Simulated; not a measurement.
V (bcc (W type)): measured values beside static-lattice DFT from the program (plane waves, PAW), each functional on its own relaxed cell.

Basis and source of the measured values:
- a, V: static lattice; 0 K; static lattice: zero-point anharmonic expansion removed; as given in Daniel Mejia-Rodriguez, S. B. Trickey, Physical review. B. (2018), arXiv:1807.09216
- B₀: static lattice; 0 K; corrected for temperature and zero-point phonon effects; as given in H. Levämäki, M. P. J. Punkkinen, K. Kokko et al., Physical Review B (2014), arXiv:1402.3671
- C11, C12, C44: 0 K or low temperature; 0 K; extrapolated to 0 K; zero-point effects included; as given in Rui Wang, Xiaoxiao Ma, Linfeng Zhang et al., Physical Review Materials (2022), arXiv:2209.12322

| quantity | measured | LDA | PBE | PBEsol |
|---|---|---|---|---|
| a (Å) | 3.021 | [?] | 2.997 | 2.958 |
| V (Å³/atom) | 13.79 | [?] | 13.45 | 12.94 |
| B₀ (GPa) | 161 | [?] | 182 | 197 |
| C11 (GPa) | 232 | [?] | – | 293 |
| C12 (GPa) | 119 | [?] | – | 150 |
| C44 (GPa) | 46.0 | [?] | – | 21.6 |

### Question
What belongs in the gaps?

### Answer

- a (Å), LDA: 2.926
- V (Å³/atom), LDA: 12.52
- B₀ (GPa), LDA: 210
- C11 (GPa), LDA: 314
- C12 (GPa), LDA: 158
- C44 (GPa), LDA: 11.4

Errors where the measurement is reduced to the static lattice: a: LDA -3.1 %, PBE -0.8 %, PBEsol -2.1 %; V: LDA -9.1 %, PBE -2.4 %, PBEsol -6.1 %; B₀: LDA 30.3 %, PBE 13.0 %, PBEsol 22.2 %.

Where the basis is not the static lattice, differences also hold thermal and zero-point effects, which the calculations leave out.

All cells were relaxed under the symmetry of their starts (and spin orders); stability against distortions was not tested throughout. Rows with no word on spin ran without spin polarisation.

Potentials: the earlier of the program's two PAW sets. The files were generated under PBE; for other functionals the program regenerates the frozen cores, and for LDA and PBEsol the local potential too.

The program is a plane-wave DFT code.
